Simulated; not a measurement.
For rock-salt SrO, PBEsol (PAW) gives:

- equilibrium lattice constant a: 5.122 Å
- bulk modulus B0: 93.9 GPa
- cohesive energy: 5.41 eV/atom
- band gap at the measured cell: 3.21 eV
- elastic constant C11: 184 GPa
- elastic constant C44: 54.8 GPa
- Voigt–Reuss–Hill shear modulus: 59.5 GPa
- enthalpy of formation: -2.809 eV/atom

What does HSE06 (PAW) give for the same quantities?


- lattice constant a: 5.154 Å (goes up by 0.6 %)
- bulk modulus: 92.6 GPa (drops by 1.4 %)
- cohesive energy: 4.91 eV/atom (decreases by 0.50 eV/atom)
- band gap at the measured cell: 4.79 eV (goes up by 1.58 eV)
- elastic constant C11: 175 GPa (decreases by 4.9 %)
- elastic constant C44: 57.5 GPa (increases by 4.9 %)
- Voigt–Reuss–Hill shear modulus: 59.2 GPa (shrinks by 0.5 %)
- formation enthalpy: -2.761 eV/atom (moves by +0.048 eV/atom)

For comparison: lattice constant a 5.16 Å (measured, 300 K, no zero-point or thermal correction; as tabulated in Santana et al. (2016), arXiv:1608.06321); bulk modulus 91 GPa (measured, 300 K, not corrected to a static lattice; as tabulated in Santana et al. (2016), arXiv:1608.06321); cohesive energy 5.23 ± 0.03 eV/atom (worked out here from tabulated enthalpies at 298 K, copied from a table, unchecked, brought to a static lattice with a Debye model, atoms in their spin–orbit ground levels; inputs from the CRC Handbook); band gap 5.63 eV (measured, zero-point renormalisation of 326 meV (computed, non-adiabatic AHC, without the lattice-expansion part) added back here to the 80 K gap 5.3 eV; inputs from Miglio et al. (2020), arXiv:2011.12765); elastic constant C11 175 GPa (measured, temperature not stated, not corrected to a static lattice; as tabulated in Oses et al. (2018), arXiv:1811.08464); elastic constant C44 55.9 GPa (measured, temperature not stated, no zero-point or thermal correction; as tabulated in Oses et al. (2018), arXiv:1811.08464); formation enthalpy -3.068 eV/atom (measured, 298 K, not corrected to a static lattice; as tabulated in Friedrich et al. (2018), arXiv:1811.08952).

Changes are worked out from the printed values.

Unless a cell is named, each level is at its own relaxed cell (PBEsol 16.80, HSE06 17.11 Å³/atom).

Spin–orbit coupling is included only where a level's name says +SOC; with heavier elements it mostly lowers gaps and can invert bands. Density-functional gaps are differences of (generalised) Kohn–Sham levels.

Caveats: the formation enthalpy also rests on metallic Sr, and exact exchange on metals is sensitive to the k mesh and can open a false gap (HSE06); SrO itself is an insulator. The program's density-functional and Hartree–Fock values are scalar-relativistic unless marked +SOC, with PAW data made under PBE.
